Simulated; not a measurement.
# CH5N3: one molecule under many settings

Aim: run CH5N3 under a spread of inputs, and see what each costs and gives.

The runs use an electronic-structure code, Gaussian basis; the settings change from run to run.

### 1 The relaxed structure

The structure was relaxed beforehand with PBE0-D4 in a triple-zeta def2 set.

9 atoms, charge 0, spin multiplicity 1.

Atoms are counted from 1 here; the program's logs count them from 0.

Bond lengths: N1–C2 1.273 Å, N1–H5 1.015 Å, C2–N3 1.383 Å, C2–N4 1.387 Å, N3–H6 1.008 Å, N3–H7 1.008 Å, N4–H8 1.008 Å, N4–H9 1.006 Å. Angles: C2–N1–H5 111.6°, N1–C2–N3 120.2°, N1–C2–N4 127.5°, N3–C2–N4 112.3°, C2–N3–H6 111.5°, C2–N3–H7 115.0°, H6–N3–H7 113.1°, C2–N4–H8 115.0°, C2–N4–H9 114.6°, H8–N4–H9 112.8°.

### 2 wB97/def2-TZVPD

Options: coordinates scaled by 1.12.

in.yaml reads:

```yaml
crystal:
  periodic: [false, false, false]
  atoms:
    - {symbol: N, position_ang: [-0.825307, 1.445617, -0.364122]}
    - {symbol: C, position_ang: [-0.074795, 0.266729, -0.079755]}
    - {symbol: N, position_ang: [1.469554, 0.279697, -0.195160]}
    - {symbol: N, position_ang: [-0.622969, -1.123446, 0.344499]}
    - {symbol: H, position_ang: [-1.925167, 1.313015, -0.108937]}
    - {symbol: H, position_ang: [1.841644, 1.235133, -0.667491]}
    - {symbol: H, position_ang: [1.920642, -0.647549, -0.655458]}
    - {symbol: H, position_ang: [0.027560, -1.690290, 1.073266]}
    - {symbol: H, position_ang: [-1.712156, -1.130875, 0.633893]}
basis:
  gaussian: {orbitals: def2-TZVPD}
hamiltonian: {xc: {name: wB97}}
output: {forces: true}
```

Launch:

```bash
$ dft run in.yaml --threads 2 --pin off --events-out ev --progress --plain --max-ram 4352MiB
```

Log:

```text
Functional definition: wB97
  name "wB97"
  cite "Chai & Head-Gordon, J. Chem. Phys. 128, 084106 (2008) doi:10.1063/1.2834918"
  cite "Becke, J. Chem. Phys. 107, 8554 (1997) doi:10.1063/1.475007"
  parameter omega = 0.4/bohr
  parameter cx1 = 1.13116
  parameter cx2 = -2.74915
  parameter cx3 = 12.0900
  parameter cx4 = -5.71642
  parameter css1 = -2.55352
  parameter css2 = 11.8926
  parameter css3 = -26.9452
  parameter css4 = 17.0927
  parameter cos1 = 3.99051
  parameter cos2 = -17.0066
  parameter cos3 = 1.07292
  parameter cos4 = 8.88211
  # The coefficients of nought are those of the uniform gas.
  exchange = spin_sum(e_x_unif_sr(omega)*poly(b97_u_x, 1, cx1, cx2, cx3, cx4)) + exact_x_lr(omega)
  correlation = spin_sum(e_c_pw_same_spin*poly(b97_u_same, 1, css1, css2, css3, css4))
      + integral(e_c_pw_opposite_spin*poly(b97_u_opposite, 1, cos1, cos2, cos3, cos4))
966 factors; their error is unknown
469 factors; integrals over basis functions are off by at most 1.9e-5 eV
mean field evaluation 1: about -5580.6757 eV, gradient 5.6e1 eV
mean field evaluation 2: about -5580.7118 eV, gradient 5.8e1 eV
mean field evaluation 4: about -5586.9520 eV, gradient 3.0e0 eV
mean field evaluation 8: about -5586.9589 eV, gradient 4.3e-1 eV
mean field evaluation 16: about -5586.9592 eV, gradient 8.1e-5 eV
mean field -5586.95921495 eV, -205.3169641726 hartree, gradient 8.1e-5 eV, S^2 0.000000; 0 other end points of the search recorded, 0 dependent functions left out
the calculation of the forces begins
reference -5586.95920387 eV, -205.3169637652 hartree; 16, 16 occupied and 177, 177 virtual orbitals, 966 factors
Total energy: -5586.95920387 eV, -205.3169637652 hartree
Atom 0 at    -0.825307     1.445617    -0.364122 Å, force     0.982529    -6.035243     1.986652 eV/Å
Atom 1 at    -0.074795     0.266729    -0.079755 Å, force    -1.413618     1.900996    -0.440937 eV/Å
Atom 2 at     1.469554     0.279697    -0.195160 Å, force    -1.747578     0.077486    -1.972482 eV/Å
Atom 3 at    -0.622969    -1.123446     0.344499 Å, force     0.332311     1.701863     1.503161 eV/Å
Atom 4 at    -1.925167     1.313015    -0.108937 Å, force     3.595959    -0.100410    -0.626450 eV/Å
Atom 5 at     1.841644     1.235133    -0.667491 Å, force    -1.528719    -3.306409     1.367200 eV/Å
Atom 6 at     1.920642    -0.647549    -0.655458 Å, force    -1.840476     3.186842     1.305830 eV/Å
Atom 7 at     0.027560    -1.690290     1.073266 Å, force    -2.195122     2.238360    -2.316210 eV/Å
Atom 8 at    -1.712156    -1.130875     0.633893 Å, force     3.814713     0.336516    -0.806765 eV/Å
Dipole moment:     0.071352    -0.546692     0.172858 e Å
```

Wall time 7 s (2 threads of Arm Neoverse V1, shared host); peak memory 0.33 GiB.

Largest force 6.429 eV/Å, dipole 2.78 D.

### 3 PBE0/x2c-TZVPPall

Set apart from the defaults: multiplicity 3, density fitting with def2-universal-jkfit, D3(BJ) with three-body dispersion.

in.yaml reads:

```yaml
crystal:
  periodic: [false, false, false]
  atoms:
    - {symbol: N, position_ang: [-0.736882, 1.290730, -0.325109]}
    - {symbol: C, position_ang: [-0.066781, 0.238151, -0.071210]}
    - {symbol: N, position_ang: [1.312101, 0.249730, -0.174250]}
    - {symbol: N, position_ang: [-0.556222, -1.003077, 0.307588]}
    - {symbol: H, position_ang: [-1.718899, 1.172334, -0.097265]}
    - {symbol: H, position_ang: [1.644325, 1.102797, -0.595974]}
    - {symbol: H, position_ang: [1.714859, -0.578168, -0.585230]}
    - {symbol: H, position_ang: [0.024607, -1.509187, 0.958274]}
    - {symbol: H, position_ang: [-1.528710, -1.009710, 0.565976]}
basis:
  gaussian: {orbitals: x2c-TZVPPall, fitting: {mean_field: def2-universal-jkfit}}
magnetization: {spin_polarized: true, initial_magnetization: 2}
hamiltonian: {xc: {name: PBE0}, dispersion: d3bjatm}
output: {forces: true}
```

Same command.

Log:

```text
Functional definition: PBE0
  name "PBE0"
  cite "Adamo & Barone, J. Chem. Phys. 110, 6158 (1999) doi:10.1063/1.478522"
  cite "Perdew, Burke & Ernzerhof, Phys. Rev. Lett. 77, 3865 (1996) doi:10.1103/PhysRevLett.77.3865"
  parent pbe
  parameter a = 0.25
  parameter kappa = 0.804
  parameter beta = 0.06672455060314922
  exchange = (1 - a)*pbe_x(kappa = kappa, mu = beta*pi^2/3) + a*exact_x
  correlation = pbe_c(beta = beta)
396 factors; integrals over basis functions are off by at most 8.6e-1 eV
mean field evaluation 1: about -5573.1230 eV, gradient 4.7e1 eV
mean field evaluation 2: about -5562.5214 eV, gradient 6.5e1 eV
mean field evaluation 4: about -5581.9889 eV, gradient 5.0e0 eV
mean field evaluation 8: about -5582.1061 eV, gradient 2.1e-1 eV
mean field evaluation 16: about -5582.1111 eV, gradient 2.4e-3 eV
mean field evaluation 32: about -5581.9239 eV, gradient 9.6e-1 eV
mean field -5582.11112100 eV, -205.1388000060 hartree, gradient 3.0e-5 eV, S^2 2.008114; 4 other end points of the search recorded, 0 dependent functions left out
the calculation of the forces begins
reference -5582.11114829 eV, -205.1388010089 hartree; 17, 15 occupied and 177, 179 virtual orbitals, 396 factors
Total energy: -5582.23446244 eV, -205.1433327201 hartree
Relativity: scalar
Atom 0 at    -0.736882     1.290730    -0.325109 Å, force    -4.894589     7.621378    -1.359749 eV/Å
Atom 1 at    -0.066781     0.238151    -0.071210 Å, force     5.006168    -7.691845     1.553010 eV/Å
Atom 2 at     1.312101     0.249730    -0.174250 Å, force     0.357671     0.677411     0.091004 eV/Å
Atom 3 at    -0.556222    -1.003077     0.307588 Å, force    -0.707906    -0.212199    -0.313882 eV/Å
Atom 4 at    -1.718899     1.172334    -0.097265 Å, force    -0.156835     0.098400    -0.280963 eV/Å
Atom 5 at     1.644325     1.102797    -0.595974 Å, force     0.170747    -0.056851    -0.046341 eV/Å
Atom 6 at     1.714859    -0.578168    -0.585230 Å, force     0.283987    -0.152223    -0.377635 eV/Å
Atom 7 at     0.024607    -1.509187     0.958274 Å, force     0.054272    -0.172586     0.554483 eV/Å
Atom 8 at    -1.528710    -1.009710     0.565976 Å, force    -0.113516    -0.111485     0.180073 eV/Å
Dipole moment:    -0.096812    -0.292460     0.084448 e Å
```

Wall time 8 s (2 threads of Arm Neoverse V1, shared host); peak memory 0.27 GiB.

Largest force 9.308 eV/Å, dipole 1.53 D, ⟨S²⟩ 2.008.

### 4 revPBE/aug-pcseg-2

Options: D3(BJ) with three-body dispersion.

in.yaml: that of step 3 with these lines changed.

```diff
@@ -13,5 +13,4 @@
 basis:
-  gaussian: {orbitals: x2c-TZVPPall, fitting: {mean_field: def2-universal-jkfit}}
-magnetization: {spin_polarized: true, initial_magnetization: 2}
-hamiltonian: {xc: {name: PBE0}, dispersion: d3bjatm}
+  gaussian: {orbitals: aug-pcseg-2}
+hamiltonian: {xc: {name: revPBE}, dispersion: d3bjatm}
 output: {forces: true}
```

Launched as before.

Log:

```text
Functional definition: revPBE
  name "revPBE"
  cite "Zhang & Yang, Phys. Rev. Lett. 80, 890 (1998) doi:10.1103/PhysRevLett.80.890"
  cite "Perdew, Burke & Ernzerhof, Phys. Rev. Lett. 77, 3865 (1996) doi:10.1103/PhysRevLett.77.3865"
  parameter kappa = 1.245
  parameter beta = 0.06672455060314922
  exchange = pbe_x(kappa = kappa, mu = beta*pi^2/3)
  correlation = pbe_c(beta = beta)
1061 factors; their error is unknown
mean field evaluation 1: about -5573.1443 eV, gradient 9.2e1 eV
mean field evaluation 2: about -5464.2258 eV, gradient 1.9e2 eV
mean field evaluation 4: about -5588.3059 eV, gradient 2.4e1 eV
mean field evaluation 8: about -5589.4955 eV, gradient 3.3e-1 eV
mean field evaluation 16: about -5589.4508 eV, gradient 8.1e-4 eV
mean field -5589.45079893 eV, -205.4085281950 hartree, gradient 4.9e-5 eV, S^2 0.000000; 0 other end points of the search recorded, 0 dependent functions left out
the calculation of the forces begins
reference -5589.45088353 eV, -205.4085313040 hartree; 16, 16 occupied and 283, 283 virtual orbitals, 1061 factors
Total energy: -5589.85328610 eV, -205.4233193254 hartree
Atom 0 at    -0.736882     1.290730    -0.325109 Å, force    -0.300873     0.999358    -0.325951 eV/Å
Atom 1 at    -0.066781     0.238151    -0.071210 Å, force     0.145449    -0.327030     0.087680 eV/Å
Atom 2 at     1.312101     0.249730    -0.174250 Å, force     0.453100     0.025944     0.217019 eV/Å
Atom 3 at    -0.556222    -1.003077     0.307588 Å, force    -0.112939    -0.459145    -0.114763 eV/Å
Atom 4 at    -1.718899     1.172334    -0.097265 Å, force    -0.353675    -0.001588     0.087583 eV/Å
Atom 5 at     1.644325     1.102797    -0.595974 Å, force     0.145720     0.269184    -0.152067 eV/Å
Atom 6 at     1.714859    -0.578168    -0.585230 Å, force     0.177380    -0.267156    -0.135937 eV/Å
Atom 7 at     0.024607    -1.509187     0.958274 Å, force     0.171193    -0.220112     0.233386 eV/Å
Atom 8 at    -1.528710    -1.009710     0.565976 Å, force    -0.325355    -0.019454     0.103049 eV/Å
Dipole moment:     0.068702    -0.552724     0.173877 e Å
```

Run time: 5.5 s. Hardware: 2 threads of Arm Neoverse V1, shared host; peak memory 0.36 GiB.

Largest force 1.093 eV/Å, dipole 2.80 D.

### 5 CAM-B3LYP/pcseg-2

This run has multiplicity 3, a grid of angular degree 23, D3(BJ) dispersion, high accuracy.

in.yaml: that of step 4 with these lines changed.

```diff
@@ -13,4 +13,5 @@
 basis:
-  gaussian: {orbitals: aug-pcseg-2}
-hamiltonian: {xc: {name: revPBE}, dispersion: d3bjatm}
-output: {forces: true}
+  gaussian: {orbitals: pcseg-2, final_grid: {core_spheres: 8, valence_spheres: 7, degree: 23}}
+magnetization: {spin_polarized: true, initial_magnetization: 2}
+hamiltonian: {xc: {name: CAM-B3LYP}, dispersion: d3bj}
+accuracy: high
```

The command is unchanged.

Log:

```text
Functional definition: CAM-B3LYP
  name "CAM-B3LYP"
  cite "Yanai, Tew & Handy, Chem. Phys. Lett. 393, 51 (2004) doi:10.1016/j.cplett.2004.06.011"
  cite "Iikura, Tsuneda, Yanai & Hirao, J. Chem. Phys. 115, 3540 (2001) doi:10.1063/1.1383587"
  cite "Becke, Phys. Rev. A 38, 3098 (1988) doi:10.1103/PhysRevA.38.3098"
  cite "Lee, Yang & Parr, Phys. Rev. B 37, 785 (1988) doi:10.1103/PhysRevB.37.785"
  cite "Vosko, Wilk & Nusair, Can. J. Phys. 58, 1200 (1980) doi:10.1139/p80-159"
  parameter alpha = 0.19
  parameter beta = 0.46
  parameter omega = 0.33/bohr
  parameter ac = 0.81
  # Exact exchange under (alpha + beta erf(omega r))/r, Becke's under what is left of 1/r.
  exchange = (1 - alpha - beta)*b88_x + beta*b88_x_sr(omega) + alpha*exact_x + beta*exact_x_lr(omega)
  correlation = (1 - ac)*vwn5_c + ac*lyp_c
3528 factors; integrals over basis functions are off by at most 3.7e-9 eV
437 factors; integrals over basis functions are off by at most 1.8e-9 eV
mean field evaluation 1: about -5574.7275 eV, gradient 4.5e1 eV
mean field evaluation 2: about -5571.8842 eV, gradient 5.1e1 eV
mean field evaluation 4: about -5582.9375 eV, gradient 3.1e0 eV
mean field evaluation 8: about -5583.1450 eV, gradient 6.1e-1 eV
mean field evaluation 16: about -5583.1636 eV, gradient 5.8e-2 eV
mean field evaluation 32: about -5583.1644 eV, gradient 6.3e-5 eV
mean field evaluation 64: about -5582.5172 eV, gradient 5.3e0 eV
mean field -5583.16441144 eV, -205.1775077155 hartree, gradient 6.9e-8 eV, S^2 2.008040; 4 other end points of the search recorded, 0 dependent functions left out
reference -5583.16443468 eV, -205.1775085697 hartree; 17, 15 occupied and 173, 175 virtual orbitals, 3528 factors
Total energy: -5583.26752366 eV, -205.1812970198 hartree
```

It took 21 s on 2 threads of Arm Neoverse V1, shared host; peak memory 1.2 GiB.

⟨S²⟩ 2.008.

### 6 B97M-V/ANO-RCC-VTZP

in.yaml: that of step 5 with these lines changed.

```diff
@@ -13,5 +13,3 @@
 basis:
-  gaussian: {orbitals: pcseg-2, final_grid: {core_spheres: 8, valence_spheres: 7, degree: 23}}
-magnetization: {spin_polarized: true, initial_magnetization: 2}
-hamiltonian: {xc: {name: CAM-B3LYP}, dispersion: d3bj}
-accuracy: high
+  gaussian: {orbitals: ANO-RCC-VTZP}
+hamiltonian: {xc: {name: B97M-V}}
```

Same command.

Log:

```text
Functional definition: B97M-V
  name "B97M-V"
  cite "Mardirossian & Head-Gordon, J. Chem. Phys. 142, 074111 (2015) doi:10.1063/1.4907719"
  cite "Becke, J. Chem. Phys. 107, 8554 (1997) doi:10.1063/1.475007"
  cite "Vydrov & Van Voorhis, J. Chem. Phys. 133, 244103 (2010) doi:10.1063/1.3521275"
  # Of w^i u^j: cxij and so on, Table III.
  parameter cx00 = 1.000
  parameter cx01 = 1.308
  parameter cx02 = 1.901
  parameter cx10 = 0.416
  parameter cx11 = 3.070
  parameter css00 = 1.000
  parameter css02 = -1.855
  parameter css10 = -5.668
  parameter css32 = -20.497
  parameter css42 = -20.364
  parameter cos00 = 1.000
  parameter cos01 = 1.573
  parameter cos03 = -6.298
  parameter cos10 = 2.535
  parameter cos32 = -6.427
  parameter b = 6.0
  parameter c = 0.01
  gx(w, u) = cx00 + cx01*u + cx02*u^2 + (cx10 + cx11*u)*w
  gss(w, u) = css00 + css02*u^2 + css10*w + (css32*w^3 + css42*w^4)*u^2
  gos(w, u) = cos00 + cos01*u + cos03*u^3 + cos10*w + cos32*w^3*u^2
  exchange = spin_sum(e_x_unif_s*gx(b97_w, b97_u_x))
  correlation = spin_sum(e_c_pw_mod_same_spin*gss(b97_w, b97_u_same))
      + integral(e_c_pw_mod_opposite_spin*gos(b97_w_opposite, b97_u_opposite)) + vv10(b, c)
1205 factors; their error is unknown
mean field evaluation 1: about -5581.3349 eV, gradient 7.9e1 eV
mean field evaluation 2: about -5557.2702 eV, gradient 1.2e2 eV
mean field evaluation 4: about -5592.8362 eV, gradient 1.4e1 eV
mean field evaluation 8: about -5593.2586 eV, gradient 3.3e-1 eV
mean field evaluation 16: about -5593.2262 eV, gradient 3.0e-4 eV
mean field -5593.22622969 eV, -205.5472727161 hartree, gradient 1.4e-5 eV, S^2 0.000000; 0 other end points of the search recorded, 0 dependent functions left out
reference -5593.22633273 eV, -205.5472765029 hartree; 16, 16 occupied and 174, 174 virtual orbitals, 1205 factors
Total energy: -5593.22633273 eV, -205.5472765029 hartree
Relativity: scalar
```

It took 14 s on 2 threads of Arm Neoverse V1, shared host; peak memory 0.31 GiB.

### 7 PBE-QIDH/def2-TZVPP

Options: high accuracy, the search for lower states set to off.

in.yaml: that of step 6 with these lines changed.

```diff
@@ -13,3 +13,6 @@
 basis:
-  gaussian: {orbitals: ANO-RCC-VTZP}
-hamiltonian: {xc: {name: B97M-V}}
+  gaussian: {orbitals: def2-TZVPP}
+hamiltonian: {xc: {name: PBE-QIDH}}
+accuracy: high
+scf: {lower_state_search: off}
+output: {forces: true}
```

Same command.

Log:

```text
Functional definition: PBE-QIDH
  name "PBE-QIDH"
  cite "Brémond, Sancho-García, Pérez-Jiménez & Adamo, J. Chem. Phys. 141, 031101 (2014) doi:10.1063/1.4890314"
  cite "Perdew, Burke & Ernzerhof, Phys. Rev. Lett. 77, 3865 (1996) doi:10.1103/PhysRevLett.77.3865"
  parameter a = 3^(-1/3)
  parameter c = 1/3
  exchange = (1 - a)*pbe_x + a*exact_x
  correlation = (1 - c)*pbe_c + c*(mp2_os + mp2_ss)
these checks for a lower state are left out or cut short: starts, cluster_reference, orbital_swaps, neighbouring_geometries, increment
3506 factors; integrals over basis functions are off by at most 9.6e-9 eV
mean field evaluation 1: about -5570.2948 eV, gradient 5.3e1 eV
mean field evaluation 2: about -5570.2979 eV, gradient 5.3e1 eV
mean field evaluation 4: about -5575.6440 eV, gradient 4.1e0 eV
mean field evaluation 8: about -5575.6866 eV, gradient 2.2e-1 eV
mean field evaluation 16: about -5575.6870 eV, gradient 1.8e-4 eV
mean field -5575.68699544 eV, -204.9027177462 hartree, gradient 3.9e-8 eV, S^2 0.000000; 0 other end points of the search recorded, 0 dependent functions left out
4 core orbitals not correlated: weight in the atoms' cores, before any rotation towards them, 1.000 or more for the frozen orbitals, at most 0.000 for the correlated occupied ones
reference -5575.68699647 eV, -204.9027177839 hartree; 12, 12 occupied and 178, 178 virtual orbitals, 3506 factors
second order -24.01876787 eV of doubles, -0.00000000 eV of singles
the calculation of the forces begins
Total energy: -5583.69325243 eV, -205.1969422635 hartree
Atom 0 at    -0.736882     1.290730    -0.325109 Å, force    -0.064585    -0.184172     0.095200 eV/Å
Atom 1 at    -0.066781     0.238151    -0.071210 Å, force    -0.047811     0.017361    -0.009149 eV/Å
Atom 2 at     1.312101     0.249730    -0.174250 Å, force     0.011738     0.001635    -0.132463 eV/Å
Atom 3 at    -0.556222    -1.003077     0.307588 Å, force    -0.014185     0.011507     0.126137 eV/Å
Atom 4 at    -1.718899     1.172334    -0.097265 Å, force     0.239066    -0.023214    -0.046731 eV/Å
Atom 5 at     1.644325     1.102797    -0.595974 Å, force    -0.093768    -0.211135     0.081917 eV/Å
Atom 6 at     1.714859    -0.578168    -0.585230 Å, force    -0.129720     0.206439     0.093110 eV/Å
Atom 7 at     0.024607    -1.509187     0.958274 Å, force    -0.136895     0.156413    -0.161058 eV/Å
Atom 8 at    -1.528710    -1.009710     0.565976 Å, force     0.236160     0.025166    -0.046963 eV/Å
Dipole moment:     0.053218    -0.566941     0.181115 e Å
Checks for a lower state left out: starts, cluster_reference, orbital_swaps, neighbouring_geometries, increment
```

Run time: 45 s. Hardware: 2 threads of Arm Neoverse V1, shared host; peak memory 1.1 GiB.

Largest force 0.263 eV/Å, dipole 2.87 D.

### 8 wB97M-V/ANO-RCC-VTZP

Options: atoms shaken by 0.15 Å, relativity set to none.

in.yaml reads:

```yaml
crystal:
  periodic: [false, false, false]
  atoms:
    - {symbol: N, position_ang: [-0.564401, 1.357424, -0.339868]}
    - {symbol: C, position_ang: [-0.067900, 0.127306, -0.103262]}
    - {symbol: N, position_ang: [1.229748, 0.337701, -0.160917]}
    - {symbol: N, position_ang: [-0.833846, -1.000561, 0.413478]}
    - {symbol: H, position_ang: [-1.499792, 1.007617, -0.224460]}
    - {symbol: H, position_ang: [1.542135, 0.878067, -0.564250]}
    - {symbol: H, position_ang: [1.933133, -0.339220, -0.793376]}
    - {symbol: H, position_ang: [0.165346, -1.571324, 0.989791]}
    - {symbol: H, position_ang: [-1.593592, -1.069742, 0.500704]}
basis:
  gaussian: {orbitals: ANO-RCC-VTZP}
hamiltonian: {xc: {name: wB97M-V}, pseudopotentials: {relativity: none}}
output: {forces: true}
```

The command is unchanged.

Log:

```text
Functional definition: wB97M-V
  name "wB97M-V"
  cite "Mardirossian & Head-Gordon, J. Chem. Phys. 144, 214110 (2016) doi:10.1063/1.4952647"
  cite "Becke, J. Chem. Phys. 107, 8554 (1997) doi:10.1063/1.475007"
  cite "Vydrov & Van Voorhis, J. Chem. Phys. 133, 244103 (2010) doi:10.1063/1.3521275"
  # Of w^i u^j: cxij and so on, Table III.
  parameter omega = 0.3/bohr
  parameter cx = 0.15
  parameter cx01 = 1.007
  parameter cx10 = 0.259
  parameter css00 = 0.443
  parameter css04 = -1.437
  parameter css10 = -4.535
  parameter css20 = -3.390
  parameter css43 = 4.278
  parameter cos00 = 1.000
  parameter cos10 = 1.358
  parameter cos20 = 2.924
  parameter cos21 = -8.812
  parameter cos60 = -1.390
  parameter cos61 = 9.142
  parameter b = 6.0
  parameter c = 0.01
  gx(w, u) = 1 - cx + cx01*u + cx10*w
  gss(w, u) = css00 + css04*u^4 + css10*w + css20*w^2 + css43*w^4*u^3
  gos(w, u) = cos00 + cos10*w + (cos20 + cos21*u)*w^2 + (cos60 + cos61*u)*w^6
  exchange = spin_sum(e_x_unif_sr(omega)*gx(b97_w, b97_u_x)) + cx*exact_x_sr(omega) + exact_x_lr(omega)
  correlation = spin_sum(e_c_pw_mod_same_spin*gss(b97_w, b97_u_same))
      + integral(e_c_pw_mod_opposite_spin*gos(b97_w_opposite, b97_u_opposite)) + vv10(b, c)
1205 factors; their error is unknown
313 factors; integrals over basis functions are off by at most 1.8e-5 eV
mean field evaluation 1: about -5569.0928 eV, gradient 7.4e1 eV
mean field evaluation 2: about -5569.2194 eV, gradient 7.4e1 eV
mean field evaluation 4: about -5579.3767 eV, gradient 4.0e0 eV
mean field evaluation 8: about -5579.4158 eV, gradient 9.9e-2 eV
mean field evaluation 16: about -5579.3958 eV, gradient 3.4e-4 eV
mean field -5579.39584895 eV, -205.0390155986 hartree, gradient 4.4e-5 eV, S^2 0.000000; 0 other end points of the search recorded, 0 dependent functions left out
the calculation of the forces begins
reference -5579.39593215 eV, -205.0390186560 hartree; 16, 16 occupied and 174, 174 virtual orbitals, 1205 factors
WARN: the results are in doubt because the basis set is contracted for relativity, which is off
Total energy: -5579.39593215 eV, -205.0390186560 hartree
Atom 0 at    -0.564401     1.357424    -0.339868 Å, force    -1.629959    -4.097340     0.156041 eV/Å
Atom 1 at    -0.067900     0.127306    -0.103262 Å, force    -4.794244     4.681373    -0.183952 eV/Å
Atom 2 at     1.229748     0.337701    -0.160917 Å, force    -3.528644   -28.082615    13.732496 eV/Å
Atom 3 at    -0.833846    -1.000561     0.413478 Å, force    34.131910     1.833119    -2.487758 eV/Å
Atom 4 at    -1.499792     1.007617    -0.224460 Å, force    -1.893848     1.768591     0.073532 eV/Å
Atom 5 at     1.542135     0.878067    -0.564250 Å, force    10.204933    24.351207   -15.332636 eV/Å
Atom 6 at     1.933133    -0.339220    -0.793376 Å, force    -2.507782     0.046484     2.684727 eV/Å
Atom 7 at     0.165346    -1.571324     0.989791 Å, force    -5.351676     1.577814    -1.933625 eV/Å
Atom 8 at    -1.593592    -1.069742     0.500704 Å, force   -24.630692    -2.078633     3.291174 eV/Å
Dipole moment:     0.180381    -0.699261     0.047150 e Å
In doubt: the basis set is contracted for relativity, which is off
```

Run time: 20 s. Hardware: 2 threads of Arm Neoverse V1, shared host; peak memory 0.64 GiB.

Largest force 34.272 eV/Å, dipole 3.48 D. The log holds a warning on this run.

[end of part 1 of 2]
